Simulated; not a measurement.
# AlH3− (doublet): correlated methods under varied settings at a displaced geometry (v1)

Aim: run AlH3− (doublet) at one geometry under a spread of methods and options, and see what each costs and gives.

Computed with an electronic-structure code, Gaussian basis. Level: the settings change from run to run.

20 further runs of the same task are left out: 3 for a known fault of the program, 5 that didn't finish, 12 set aside as unsound or not needed.

**1. The geometry**

The geometry is a PBE0/def2-TZVPD stationary point (not a proven minimum) with its atoms shifted at random (size 0.040 Å).

4 atoms, charge -1, spin multiplicity 2.

Atoms are counted from 1 here; the program's logs count them from 0.

Bond lengths: Al1–H2 1.636 Å, Al1–H3 1.638 Å, Al1–H4 1.676 Å. Angles: H2–Al1–H3 110.6°, H2–Al1–H4 112.4°, H3–Al1–H4 113.2°.

**2. CCSDT(Q)/B on UHF/def2-mTZVP**

in.yaml reads:

```yaml
crystal:
  periodic: [false, false, false]
  atoms:
    - {symbol: Al, position_ang: [0.000403, -0.000363, -0.047946]}
    - {symbol: H, position_ang: [1.558643, -0.003648, 0.448999]}
    - {symbol: H, position_ang: [-0.743468, 1.389048, 0.399266]}
    - {symbol: H, position_ang: [-0.825963, -1.375685, 0.435212]}
basis:
  gaussian: {orbitals: def2-mTZVP}
total_charge: -1
magnetization: {spin_polarized: true, initial_magnetization: 1}
hamiltonian: {pseudopotentials: {relativity: none}}
correlation: {method: ccsdt_q_b, electrons: outside_noble_gas}
```

Launch:

```console
> dft run in.yaml --threads 1 --pin off --events-out ev --progress --plain --max-ram 2393MiB
```

What it wrote, shortened:

```text
Functional definition: HF
  name "HF"
  cite "Fock, Z. Phys. 61, 126 (1930) doi:10.1007/BF01340294"
  parent pbe
[...]
526 factors; integrals over basis functions are off by at most 2.4e-7 eV
[...]
mean field -6629.29929590 eV, -243.6222556239 hartree, gradient 7.0e-6 eV, S^2 0.753353; 0 other end points of the search recorded, 0 dependent functions left out
5 core orbitals not correlated: weight in the atoms' cores, before any rotation towards them, 1.000 or more for the frozen orbitals, at most 0.000 for the correlated occupied ones
reference -6629.29929590 eV, -243.6222556239 hartree; 4, 3 occupied and 22, 23 virtual orbitals, 526 factors
second order -1.49595657 eV of doubles, -0.00000000 eV of singles
cycle   1  -1.85150402 eV  change   -3.6e-1 eV  update   5.7e-2
[...]
cycle  13  -2.09641224 eV  change    6.4e-7 eV  update   3.0e-7
perturbative correction -0.00060255 eV, -0.0000221433 hartree
Total energy: -6631.39631069 eV, -243.6993194961 hartree
```

Run time: 3 s. Hardware: 1 thread of Arm Neoverse V1, shared host.

From the report: ⟨S²⟩ of the determinant 0.753 (pure doublet: 0.75); correlation -2.0970 eV; T1 0.015; largest double amplitude 0.03.

**3. NEVPT4(SD)(1,3)/6-31G***

in.yaml reads:

```yaml
crystal:
  periodic: [false, false, false]
  atoms:
    - {symbol: Al, position_ang: [0.000403, -0.000363, -0.047946]}
    - {symbol: H, position_ang: [1.558643, -0.003648, 0.448999]}
    - {symbol: H, position_ang: [-0.743468, 1.389048, 0.399266]}
    - {symbol: H, position_ang: [-0.825963, -1.375685, 0.435212]}
basis:
  gaussian: {orbitals: "6-31G*"}
total_charge: -1
magnetization: {spin_polarized: false, initial_magnetization: 1}
correlation: {method: fic_nevpt4_sd, electrons: outside_noble_gas, active_space: {window: {electrons: 1, orbitals: 3}}}
```

Launched as before.

What it wrote:

```text
Functional definition: HF
  name "HF"
  cite "Fock, Z. Phys. 61, 126 (1930) doi:10.1007/BF01340294"
  parent pbe
  exchange = exact_x
  correlation = 0
261 factors; integrals over basis functions are off by at most 6.1e-4 eV
mean field evaluation 1: about -6628.1180 eV, gradient 8.7e0 eV
mean field evaluation 2: about -6628.1272 eV, gradient 8.7e0 eV
mean field evaluation 4: about -6628.7680 eV, gradient 3.9e-1 eV
mean field evaluation 8: about -6628.7697 eV, gradient 1.8e-4 eV
mean field -6628.76974197 eV, -243.6027948760 hartree, gradient 1.9e-6 eV, S^2 0.750000; 0 other end points of the search recorded, 0 dependent functions left out
reference -6628.76974197 eV, -243.6027948760 hartree; 9, 8 occupied and 16, 17 virtual orbitals, 261 factors
state -6628.76974197 eV, -243.6027948760 hartree
state -6628.76974197 eV, -243.6027948760 hartree; corrected -6630.89440955 eV, -243.6808749694 hartree
WARN: 2 active orbitals are nearly empty or full. The corrections depend on them more than the energy does, and are more stable in an active space without them
Total energy: -6630.89440955 eV, -243.6808749694 hartree
```

Wall time 0.33 s (1 thread of Arm Neoverse V1, shared host).

From the report: 3 determinants; active occupations 1.00, 0.00, 0.00. The report marks this result as in doubt.

**4. BCCD on UHF/aug-cc-pVDZ**

in.yaml reads:

```yaml
crystal:
  periodic: [false, false, false]
  atoms:
    - {symbol: Al, position_ang: [0.000403, -0.000363, -0.047946]}
    - {symbol: H, position_ang: [1.558643, -0.003648, 0.448999]}
    - {symbol: H, position_ang: [-0.743468, 1.389048, 0.399266]}
    - {symbol: H, position_ang: [-0.825963, -1.375685, 0.435212]}
basis:
  gaussian: {orbitals: aug-cc-pVDZ}
total_charge: -1
magnetization: {spin_polarized: true, initial_magnetization: 1}
correlation: {method: bccd, electrons: outside_noble_gas}
output: {forces: true}
```

Same command.

What it wrote, shortened:

```text
Functional definition: HF
  name "HF"
  cite "Fock, Z. Phys. 61, 126 (1930) doi:10.1007/BF01340294"
  parent pbe
[...]
522 factors; integrals over basis functions are off by at most 4.8e-4 eV
[...]
mean field -6629.47686264 eV, -243.6287810813 hartree, gradient 2.4e-6 eV, S^2 0.753501; 2 other end points of the search recorded, 0 dependent functions left out
determinant -6629.47686264 eV, -243.6287810813 hartree, with singles and doubles -6632.73463445 eV, -243.7485019870 hartree
determinant -6627.97756266 eV, -243.5736828232 hartree, with singles and doubles -6631.02626862 eV, -243.6857207009 hartree
determinant -6627.97556735 eV, -243.5736094967 hartree, with singles and doubles -6631.02276666 eV, -243.6855920062 hartree
5 core orbitals not correlated: weight in the atoms' cores, before any rotation towards them, 1.000 or more for the frozen orbitals, at most 0.000 for the correlated occupied ones
reference -6629.47686264 eV, -243.6287810813 hartree; 4, 3 occupied and 45, 46 virtual orbitals, 522 factors
second order -2.47745814 eV of doubles, -0.00000000 eV of singles
cycle   1  -3.22871865 eV  change   -1.2e-1 eV  update   2.2e-2
[...]
cycle  13  -3.23498915 eV  change    4.8e-8 eV  update   5.1e-7
[...]
Total energy: -6632.71185179 eV, -243.7476647399 hartree
Atom 0 at     0.000403    -0.000363    -0.047946 Å, force    -0.146462    -0.236435     0.084542 eV/Å
Atom 1 at     1.558643    -0.003648     0.448999 Å, force     0.075399    -0.044457     0.001991 eV/Å
Atom 2 at    -0.743468     1.389048     0.399266 Å, force    -0.073284     0.009721    -0.002073 eV/Å
Atom 3 at    -0.825963    -1.375685     0.435212 Å, force     0.144347     0.271171    -0.084460 eV/Å
Dipole moment:     0.001778     0.014351     0.211923 e Å
```

It took 4.7 s on 1 thread of Arm Neoverse V1, shared host; peak memory 0.25 GiB.

From the report: ⟨S²⟩ of the determinant 0.754 (pure doublet: 0.75); correlation -3.2350 eV; largest double amplitude 0.03.

**5. CISD/aug-cc-pVDZ**

Changes to in.yaml since step 4:

```diff
@@ -10,4 +10,4 @@
 total_charge: -1
-magnetization: {spin_polarized: true, initial_magnetization: 1}
-correlation: {method: bccd, electrons: outside_noble_gas}
-output: {forces: true}
+magnetization: {spin_polarized: false, initial_magnetization: 1}
+correlation: {active_space: {ras: {orbitals: [3, 1, 45], electrons: 7, max_holes: 2, max_particles: 2}, fixed_orbitals: true}}
+accuracy: high
```

The command is unchanged.

What it wrote:

```text
Functional definition: HF
  name "HF"
  cite "Fock, Z. Phys. 61, 126 (1930) doi:10.1007/BF01340294"
  parent pbe
  exchange = exact_x
  correlation = 0
1073 factors; integrals over basis functions are off by at most 3.2e-9 eV
mean field evaluation 1: about -6628.2215 eV, gradient 1.1e1 eV
mean field evaluation 2: about -6628.2224 eV, gradient 1.1e1 eV
mean field evaluation 4: about -6629.4204 eV, gradient 1.2e0 eV
mean field evaluation 8: about -6629.4559 eV, gradient 2.5e-3 eV
mean field -6629.45593851 eV, -243.6280121336 hartree, gradient 3.1e-8 eV, S^2 0.750000; 0 other end points of the search recorded, 0 dependent functions left out
reference -6629.45593851 eV, -243.6280121336 hartree; 9, 8 occupied and 45, 46 virtual orbitals, 1073 factors
state -6632.56054126 eV, -243.7421041805 hartree
Total energy: -6632.56054126 eV, -243.7421041805 hartree
```

Run time: 2.6 s. Hardware: 1 thread of Arm Neoverse V1, shared host.

From the report: 49,189 determinants.

**6. NEVPT2(7,7)/def2-SVP**

in.yaml reads:

```yaml
crystal:
  periodic: [false, false, false]
  atoms:
    - {symbol: Al, position_ang: [0.000403, -0.000363, -0.047946]}
    - {symbol: H, position_ang: [1.558643, -0.003648, 0.448999]}
    - {symbol: H, position_ang: [-0.743468, 1.389048, 0.399266]}
    - {symbol: H, position_ang: [-0.825963, -1.375685, 0.435212]}
basis:
  gaussian: {orbitals: def2-SVP}
total_charge: -1
magnetization: {spin_polarized: false, initial_magnetization: 1}
correlation: {method: sc_nevpt2, electrons: outside_noble_gas, active_space: {window: {electrons: 7, orbitals: 7}, states: [{multiplicity: 2, weights: [1, 0.5, 1]}]}}
```

Launched as before.

What it wrote, shortened:

```text
Functional definition: HF
  name "HF"
  cite "Fock, Z. Phys. 61, 126 (1930) doi:10.1007/BF01340294"
  parent pbe
[...]
546 factors; integrals over basis functions are off by at most 1.9e-7 eV
[...]
mean field -6627.15979653 eV, -243.5436304721 hartree, gradient 2.7e-6 eV, S^2 0.750000; 0 other end points of the search recorded, 0 dependent functions left out
reference -6627.15979653 eV, -243.5436304721 hartree; 9, 8 occupied and 24, 25 virtual orbitals, 546 factors
state -6627.69261311 eV, -243.5632111203 hartree
state -6623.53204123 eV, -243.4103129239 hartree
state -6623.48537509 eV, -243.4085979748 hartree
state -6627.69261311 eV, -243.5632111203 hartree; corrected -6629.38411388 eV, -243.6253726272 hartree
state -6623.53204123 eV, -243.4103129239 hartree; corrected -6625.22140043 eV, -243.4723957293 hartree
state -6623.48537509 eV, -243.4085979748 hartree; corrected -6625.17173432 eV, -243.4705705334 hartree
an earlier search ended where averaged states of different weights were degenerate, so these states were given the mean of their weights and the orbitals were optimised with it; in the result, neighbours among these states lie up to 4.7e-2 eV apart
Total energy: -6626.87158598 eV, -243.5330389297 hartree
```

Wall time 50 s (1 thread of Arm Neoverse V1, shared host).

From the report: 1,225 determinants; active occupations (of the averaged states) 1.99, 1.98, 1.97, 0.42, 0.31, 0.31, 0.02.

**7. The runs in one table**

Where basis and cores are those of an earlier UCCSDT(Q)/aug-cc-pVDZ run (-6632.7994 eV), and the state is the same kind, the miss against it is given. † marks a result that the program doubts.

| level | correlated | functions | energy (eV) | from UCCSDT(Q) (meV) | time |
| --- | --- | --- | --- | --- | --- |
| CCSDT(Q)/B on UHF/def2-mTZVP | outside noble gas | 31 | -6631.3963 |  | 3 s |
| NEVPT4(SD)(1,3)/6-31G* † | outside noble gas | 25 | -6630.8944 |  | 0.33 s |
| BCCD on UHF/aug-cc-pVDZ | outside noble gas | 54 | -6632.7119 | 87.6 | 4.7 s |
| CISD/aug-cc-pVDZ | outside noble gas | 54 | -6632.5605 | 238.9 | 2.6 s |
| NEVPT2(7,7)/def2-SVP (mean of several states) | outside noble gas | 33 | -6626.8716 |  | 50 s |

**8. Outcome**

```
quantity                                                value
    runs                                                    5
quickest                     NEVPT4(SD)(1,3)/6-31G* †, 0.33 s
 slowest  NEVPT2(7,7)/def2-SVP (mean of several states), 50 s
```

What this shows: Total energies in different bases, with other cores or another treatment of relativity can't be set against each other. NEVPT2(7,7)/def2-SVP (mean of several states) took 150 times as long as NEVPT4(SD)(1,3)/6-31G* †; the jobs differ in more than the method. Among the correlated runs with a miss given, it spans +88 to +239 meV.
